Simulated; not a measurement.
AlCo (CsCl type, space group No. 221), LDA (plane waves, PAW), all energies at zero smearing, with the estimated change up to a 700 eV cutoff added, with one set of potentials and settings (totals compare only within such a set). Cell of 2 atoms (1 Al, 1 Co): -5577.001 eV.

```csv
element,reference phase,E (eV/atom)
Al,"Fm-3m, 1 atoms in the cell",-512.8755
Co,"P6_3/mmc, 2 atoms in the cell, spin-polarised",-5062.7718
```

Formation energy per atom, worked out: (-5577.001 − 1×(-512.8755) − 1×(-5062.7718))/2 = -0.677 eV/atom (-65 kJ per mol of atoms), at 0 K, without zero-point energy or fitted corrections.

Measured, for comparison: ΔH_f (eV/atom) -0.54 [room temperature; 298 K; as given in Amanda Wang, Ryan Kingsbury, Matthew McDermott et al., Scientific Reports (2021), doi:10.1038/s41598-021-94550-5] against -0.68. The calculation is for a static lattice.

Space group Pm-3m (CsCl type). Symmetry was held in the LDA relaxation; of distortions, only those at the zone centre were tested. No spin polarisation was allowed. The references are the lowest solids computed at this level, not always the standard phases.

Potentials: the later of the program's two PAW sets.
